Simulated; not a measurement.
**CH₄Si (singlet): correlated methods under varied settings at scale of all distances = 1.000**

What do other methods and options give for CH₄Si (singlet) at this geometry, and how long do they take?

Method: the settings change from run to run; program: unnamed code, Gaussian basis.

21 further runs of the same task are left out: 1 for a mislabelled method, 18 that didn't finish, 2 set aside as unsound or not needed.

## Step 1: The system

The geometry derives from a PBE0/def2-TZVP stationary point (not a proven minimum). All distances are scaled together.

6 atoms, charge 0, spin multiplicity 1.

Atoms are counted from 1 here; the program's logs count them from 0.

Bond lengths: Si1–C2 1.699 Å, Si1–H3 1.478 Å, Si1–H4 1.478 Å, C2–H5 1.084 Å, C2–H6 1.084 Å. Angles: C2–Si1–H3 122.7°, C2–Si1–H4 122.7°, H3–Si1–H4 114.7°, Si1–C2–H5 122.2°, Si1–C2–H6 122.2°, H5–C2–H6 115.7°.

As a file:

```
Si    0.00000    0.00000    0.52989
C     0.00000    0.00000   -1.16889
H     0.00000    1.24446    1.32763
H     0.00000   -1.24446    1.32763
H     0.00000    0.91747   -1.74581
H     0.00000   -0.91747   -1.74581
```

## Step 2: HF/def2-mTZVP

Input file in.yaml:

```yaml
crystal:
  periodic: [false, false, false]
  atoms:
    - {symbol: Si, position_ang: [0.000000, 0.000000, 0.529889]}
    - {symbol: C, position_ang: [0.000000, 0.000000, -1.168891]}
    - {symbol: H, position_ang: [0.000000, 1.244456, 1.327628]}
    - {symbol: H, position_ang: [0.000000, -1.244456, 1.327628]}
    - {symbol: H, position_ang: [0.000000, 0.917470, -1.745809]}
    - {symbol: H, position_ang: [0.000000, -0.917470, -1.745809]}
basis:
  gaussian: {orbitals: def2-mTZVP}
magnetization: {spin_polarized: false}
hamiltonian: {xc: hf}
output: {forces: true, orbitals: {seedname: orbitals}}
```

Run with:

```console
> dft run in.yaml --threads 1 --pin off --events-out ev --progress --plain --max-ram 2393MiB
```

The log of the run:

```text
Functional definition: HF
  name "HF"
  cite "Fock, Z. Phys. 61, 126 (1930) doi:10.1007/BF01340294"
  parent pbe
  exchange = exact_x
  correlation = 0
502 factors; integrals over basis functions are off by at most 1.3e-3 eV
mean field evaluation 1: about -8951.5870 eV, gradient 3.1e1 eV
mean field evaluation 2: about -8951.5878 eV, gradient 3.1e1 eV
mean field evaluation 4: about -8954.3057 eV, gradient 2.5e0 eV
mean field evaluation 8: about -8954.3472 eV, gradient 8.9e-4 eV
mean field -8954.34716758 eV, -329.0661889340 hartree, gradient 1.8e-5 eV, S^2 0.000000; 0 other end points of the search recorded, 0 dependent functions left out
the calculation of the forces begins
reference -8954.34716758 eV, -329.0661889340 hartree; 12, 12 occupied and 41, 41 virtual orbitals, 502 factors
Total energy: -8954.34716758 eV, -329.0661889340 hartree
Atom 0 at     0.000000     0.000000     0.529889 Å, force     0.000000    -0.000000     0.003756 eV/Å
Atom 1 at     0.000000     0.000000    -1.168891 Å, force    -0.000000    -0.000000    -0.053612 eV/Å
Atom 2 at     0.000000     1.244456     1.327628 Å, force     0.000000    -0.240085    -0.122724 eV/Å
Atom 3 at     0.000000    -1.244456     1.327628 Å, force     0.000000     0.240085    -0.122724 eV/Å
Atom 4 at     0.000000     0.917470    -1.745809 Å, force     0.000000    -0.332759     0.147652 eV/Å
Atom 5 at     0.000000    -0.917470    -1.745809 Å, force     0.000000     0.332759     0.147652 eV/Å
Dipole moment:     0.000000     0.000000     0.216958 e Å
```

It took 0.39 s on 1 thread of Arm Neoverse V1, shared host.

## Step 3: BCCD(T) on UHF/cc-pVDZ

Changes to in.yaml since step 2:

```diff
@@ -10,5 +10,7 @@
 basis:
-  gaussian: {orbitals: def2-mTZVP}
-magnetization: {spin_polarized: false}
-hamiltonian: {xc: hf}
-output: {forces: true, orbitals: {seedname: orbitals}}
+  gaussian: {orbitals: cc-pVDZ}
+magnetization: {spin_polarized: true, initial_magnetization: 0}
+hamiltonian: {pseudopotentials: {relativity: none}}
+correlation: {method: bccd_t, electrons: outside_noble_gas}
+scf: {lower_state_search: light}
+output: {forces: true}
```

The command is unchanged.

The log of the run, shortened:

```text
Functional definition: HF
  name "HF"
  cite "Fock, Z. Phys. 61, 126 (1930) doi:10.1007/BF01340294"
  parent pbe
[...]
488 factors; integrals over basis functions are off by at most 1.2e-3 eV
[...]
mean field -8954.18773656 eV, -329.0603299523 hartree, gradient 5.9e-6 eV, S^2 0.279082; 5 other end points of the search recorded, 0 dependent functions left out
6 core orbitals not correlated: weight in the atoms' cores, before any rotation towards them, 1.000 or more for the frozen orbitals, at most 0.000 for the correlated occupied ones
reference -8954.18773656 eV, -329.0603299523 hartree; 6, 6 occupied and 40, 40 virtual orbitals, 488 factors
second order -6.25538047 eV of doubles, -0.00000000 eV of singles
cycle   1  -6.97744361 eV  change   -7.2e-1 eV  update   8.9e-2
[...]
cycle  16  -7.48308677 eV  change    6.6e-7 eV  update   3.1e-7
perturbative correction -0.27917999 eV, -0.0102596754 hartree
[...]
Total energy: -8961.95000332 eV, -329.3455879941 hartree
Atom 0 at     0.000000     0.000000     0.529889 Å, force    -0.000000    -0.000000     1.100405 eV/Å
Atom 1 at     0.000000     0.000000    -1.168891 Å, force    -0.000000     0.000000    -0.659605 eV/Å
Atom 2 at     0.000000     1.244456     1.327628 Å, force    -0.000000     0.111169     0.061752 eV/Å
Atom 3 at     0.000000    -1.244456     1.327628 Å, force     0.000000    -0.111169     0.061752 eV/Å
Atom 4 at     0.000000     0.917470    -1.745809 Å, force     0.000000     0.467986    -0.282152 eV/Å
Atom 5 at     0.000000    -0.917470    -1.745809 Å, force    -0.000000    -0.467986    -0.282152 eV/Å
Dipole moment:    -0.000000    -0.000000     0.082318 e Å
```

Wall time 7.5 s (1 thread of Arm Neoverse V1, shared host); peak memory 0.25 GiB.

From the report: ⟨S²⟩ of the determinant 0.279 (pure singlet: 0.00); correlation -7.7623 eV; largest double amplitude 0.15.

## Step 4: CISD/def2-SVP

Changes to in.yaml since step 3:

```diff
@@ -10,7 +10,5 @@
 basis:
-  gaussian: {orbitals: cc-pVDZ}
-magnetization: {spin_polarized: true, initial_magnetization: 0}
+  gaussian: {orbitals: def2-SVP, point_charges: [{charge: -1.00, position_ang: [2.503, 0.650, -0.376]}]}
 hamiltonian: {pseudopotentials: {relativity: none}}
-correlation: {method: bccd_t, electrons: outside_noble_gas}
-scf: {lower_state_search: light}
+correlation: {active_space: {ras: {orbitals: [6, 0, 40], electrons: 12, max_holes: 2, max_particles: 2}, fixed_orbitals: true}}
 output: {forces: true}
```

Same command.

The log of the run, shortened:

```text
Functional definition: HF
  name "HF"
  cite "Fock, Z. Phys. 61, 126 (1930) doi:10.1007/BF01340294"
  parent pbe
[...]
524 factors; integrals over basis functions are off by at most 1.0e-3 eV
[...]
mean field -8951.07809698 eV, -328.9460528053 hartree, gradient 2.0e-6 eV, S^2 0.000000; 0 other end points of the search recorded, 0 dependent functions left out
reference -8951.07809698 eV, -328.9460528053 hartree; 12, 12 occupied and 40, 40 virtual orbitals, 524 factors
state -8957.92287670 eV, -329.1975938204 hartree
[...]
Total energy: -8957.92287670 eV, -329.1975938204 hartree
Atom 0 at     0.000000     0.000000     0.529889 Å, force     1.087132     0.549775    -0.462587 eV/Å
Atom 1 at     0.000000     0.000000    -1.168891 Å, force    -0.842287    -0.256473    -0.063505 eV/Å
Atom 2 at     0.000000     1.244456     1.327628 Å, force    -0.041200    -0.194632     0.070710 eV/Å
Atom 3 at     0.000000    -1.244456     1.327628 Å, force     0.018853     0.023006     0.065862 eV/Å
Atom 4 at     0.000000     0.917470    -1.745809 Å, force     0.222506     0.176159     0.010514 eV/Å
Atom 5 at     0.000000    -0.917470    -1.745809 Å, force     0.009944    -0.227748    -0.138846 eV/Å
Dipole moment:     0.443353     0.088876     0.079192 e Å
```

It took 2.9 s on 1 thread of Arm Neoverse V1, shared host; peak memory 0.25 GiB.

From the report: 81,481 determinants.

## Step 5: HF/cc-pVDZ

Input file in.yaml:

```yaml
crystal:
  periodic: [false, false, false]
  atoms:
    - {symbol: Si, position_ang: [0.000000, 0.000000, 0.529889]}
    - {symbol: C, position_ang: [0.000000, 0.000000, -1.168891]}
    - {symbol: H, position_ang: [0.000000, 1.244456, 1.327628]}
    - {symbol: H, position_ang: [0.000000, -1.244456, 1.327628]}
    - {symbol: H, position_ang: [0.000000, 0.917470, -1.745809]}
    - {symbol: H, position_ang: [0.000000, -0.917470, -1.745809]}
basis:
  gaussian: {orbitals: cc-pVDZ, fitting: {mean_field: def2-universal-jkfit}}
magnetization: {spin_polarized: true, initial_magnetization: 0}
hamiltonian: {xc: hf}
accuracy: high
output: {forces: true, orbitals: {seedname: orbitals}}
```

Launched as before.

The log of the run, shortened:

```text
Functional definition: HF
  name "HF"
  cite "Fock, Z. Phys. 61, 126 (1930) doi:10.1007/BF01340294"
  parent pbe
[...]
275 factors; integrals over basis functions are off by at most 3.4e-1 eV
[...]
mean field -8954.18790710 eV, -329.0603362192 hartree, gradient 2.0e-8 eV, S^2 0.278889; 2 other end points of the search recorded, 0 dependent functions left out
[...]
reference -8954.18790710 eV, -329.0603362192 hartree; 12, 12 occupied and 40, 40 virtual orbitals, 275 factors
Total energy: -8954.18790710 eV, -329.0603362192 hartree
Atom 0 at     0.000000     0.000000     0.529889 Å, force     0.000000    -0.000000     1.206915 eV/Å
Atom 1 at     0.000000     0.000000    -1.168891 Å, force    -0.000000     0.000000    -1.080683 eV/Å
Atom 2 at     0.000000     1.244456     1.327628 Å, force     0.000000    -0.029444    -0.038203 eV/Å
Atom 3 at     0.000000    -1.244456     1.327628 Å, force     0.000000     0.029444    -0.038203 eV/Å
Atom 4 at     0.000000     0.917470    -1.745809 Å, force     0.000000     0.001624    -0.024913 eV/Å
Atom 5 at     0.000000    -0.917470    -1.745809 Å, force    -0.000000    -0.001624    -0.024913 eV/Å
Dipole moment:     0.000000    -0.000000     0.074746 e Å
```

Run time: 0.57 s. Hardware: 1 thread of Arm Neoverse V1, shared host.

From the report: ⟨S²⟩ of the determinant 0.279 (pure singlet: 0.00).

## Step 6: CCSD(T)/6-31++G**

Changes to in.yaml since step 5:

```diff
@@ -10,6 +10,7 @@
 basis:
-  gaussian: {orbitals: cc-pVDZ, fitting: {mean_field: def2-universal-jkfit}}
-magnetization: {spin_polarized: true, initial_magnetization: 0}
-hamiltonian: {xc: hf}
+  gaussian: {orbitals: "6-31++G**"}
+magnetization: {spin_polarized: false}
+hamiltonian: {xc: {name: r2SCAN}}
+correlation: {method: ccsd_t, electrons: valence}
 accuracy: high
-output: {forces: true, orbitals: {seedname: orbitals}}
+output: {forces: true}
```

The command is unchanged.

The log of the run, shortened:

```text
Functional definition: r2SCAN
  name "r2SCAN"
  cite "Furness, Kaplan, Ning, Perdew & Sun, J. Phys. Chem. Lett. 11, 8208 (2020) doi:10.1021/acs.jpclett.0c02405"
  cite "Furness, Kaplan, Ning, Perdew & Sun, J. Phys. Chem. Lett. 11, 9248 (2020) doi:10.1021/acs.jpclett.0c03077"
  parent r2scan
[...]
1362 factors; integrals over basis functions are off by at most 3.5e-9 eV
[...]
mean field -8976.21711412 eV, -329.8698946455 hartree, gradient 7.2e-8 eV, S^2 0.000000; 2 other end points of the search recorded, 0 dependent functions left out
6 core orbitals not correlated: weight in the atoms' cores, before any rotation towards them, 1.000 or more for the frozen orbitals, at most 0.000 for the correlated occupied ones
reference -8953.51528819 eV, -329.0356179303 hartree; 6, 6 occupied and 54, 54 virtual orbitals, 1362 factors
second order -6.83172523 eV of doubles, -0.21693791 eV of singles
cycle   1  -7.32262734 eV  change   -2.8e-1 eV  update   7.0e-2
[...]
cycle  22  -7.63009185 eV  change  -5.4e-10 eV  update   1.1e-9
perturbative correction -0.29146009 eV, -0.0107109606 hartree
[...]
Total energy: -8961.43684012 eV, -329.3267295943 hartree
Atom 0 at     0.000000     0.000000     0.529889 Å, force     0.000000    -0.000000     1.082906 eV/Å
Atom 1 at     0.000000     0.000000    -1.168891 Å, force     0.000000    -0.000000    -0.858545 eV/Å
Atom 2 at     0.000000     1.244456     1.327628 Å, force     0.000000    -0.129129    -0.083760 eV/Å
Atom 3 at     0.000000    -1.244456     1.327628 Å, force    -0.000000     0.129129    -0.083760 eV/Å
Atom 4 at     0.000000     0.917470    -1.745809 Å, force    -0.000000     0.001021    -0.028420 eV/Å
Atom 5 at     0.000000    -0.917470    -1.745809 Å, force     0.000000    -0.001021    -0.028420 eV/Å
Dipole moment:    -0.000000     0.000000     0.118866 e Å
```

It took 28 s on 1 thread of Arm Neoverse V1, shared host; peak memory 0.36 GiB.

From the report: correlation -7.9216 eV; T1 0.012; largest double amplitude 0.09. The orbitals are Kohn-Sham ones, so correlation energy and T1 don't compare with those on Hartree-Fock orbitals.

## Step 7: CCSDT on UHF/6-31G*

Changes to in.yaml since step 6:

```diff
@@ -10,7 +10,6 @@
 basis:
-  gaussian: {orbitals: "6-31++G**"}
-magnetization: {spin_polarized: false}
-hamiltonian: {xc: {name: r2SCAN}}
-correlation: {method: ccsd_t, electrons: valence}
-accuracy: high
+  gaussian: {orbitals: "6-31G*"}
+magnetization: {spin_polarized: true, initial_magnetization: 0}
+correlation: {method: ccsdt, electrons: outside_noble_gas, diis_vectors: 12}
+scf: {lower_state_search: off}
 output: {forces: true}
```

Same command.

The log of the run, shortened:

```text
Functional definition: HF
  name "HF"
  cite "Fock, Z. Phys. 61, 126 (1930) doi:10.1007/BF01340294"
  parent pbe
[...]
803 factors; integrals over basis functions are off by at most 1.7e-7 eV
[...]
mean field -8953.62985033 eV, -329.0398280115 hartree, gradient 2.0e-6 eV, S^2 0.316356; 1 other end points of the search recorded, 0 dependent functions left out
6 core orbitals not correlated: weight in the atoms' cores, before any rotation towards them, 1.000 or more for the frozen orbitals, at most 0.000 for the correlated occupied ones
reference -8953.62985033 eV, -329.0398280115 hartree; 6, 6 occupied and 30, 30 virtual orbitals, 803 factors
second order -5.38653282 eV of doubles, -0.00000000 eV of singles
cycle   1  -5.96049441 eV  change   -5.7e-1 eV  update   9.8e-2
[...]
cycle  16  -6.83499491 eV  change    4.6e-7 eV  update   3.1e-7
[...]
Total energy: -8960.46484524 eV, -329.2910094414 hartree
Atom 0 at     0.000000     0.000000     0.529889 Å, force    -0.000000     0.000000     0.821635 eV/Å
Atom 1 at     0.000000     0.000000    -1.168891 Å, force     0.000000    -0.000000    -0.663766 eV/Å
Atom 2 at     0.000000     1.244456     1.327628 Å, force     0.000000     0.129515     0.057702 eV/Å
Atom 3 at     0.000000    -1.244456     1.327628 Å, force     0.000000    -0.129515     0.057702 eV/Å
Atom 4 at     0.000000     0.917470    -1.745809 Å, force    -0.000000     0.164098    -0.136636 eV/Å
Atom 5 at     0.000000    -0.917470    -1.745809 Å, force    -0.000000    -0.164098    -0.136636 eV/Å
Dipole moment:     0.000000    -0.000000     0.051102 e Å
Checks for a lower state left out: starts, cluster_reference, orbital_swaps, neighbouring_geometries, increment
```

Run time: 97 s. Hardware: 1 thread of Arm Neoverse V1, shared host; peak memory 1.3 GiB.

From the report: ⟨S²⟩ of the determinant 0.316 (pure singlet: 0.00); correlation -6.8350 eV; T1 0.069; largest double amplitude 0.21.

## Step 8: All runs side by side

```csv
level,correlated,functions,energy (eV),time
HF/def2-mTZVP,,53,-8954.3472,0.39 s
BCCD(T) on UHF/cc-pVDZ,outside noble gas,52,-8961.9500,7.5 s
CISD/def2-SVP (beside a point charge),outside noble gas,52,-8957.9229,2.9 s
HF/cc-pVDZ,,52,-8954.1879,0.57 s
CCSD(T)/6-31++G** (on r2SCAN orbitals),valence,66,-8961.4368,28 s
CCSDT on UHF/6-31G*,outside noble gas,42,-8960.4648,97 s
```

## Step 9: What came out

```
quantity                      value
    runs                          6
quickest      HF/def2-mTZVP, 0.39 s
 slowest  CCSDT on UHF/6-31G*, 97 s
```

What this shows: Total energies in different bases, with other cores or another treatment of relativity can't be set against each other. CCSDT on UHF/6-31G* took 248 times as long as HF/def2-mTZVP; the jobs differ in more than the method.
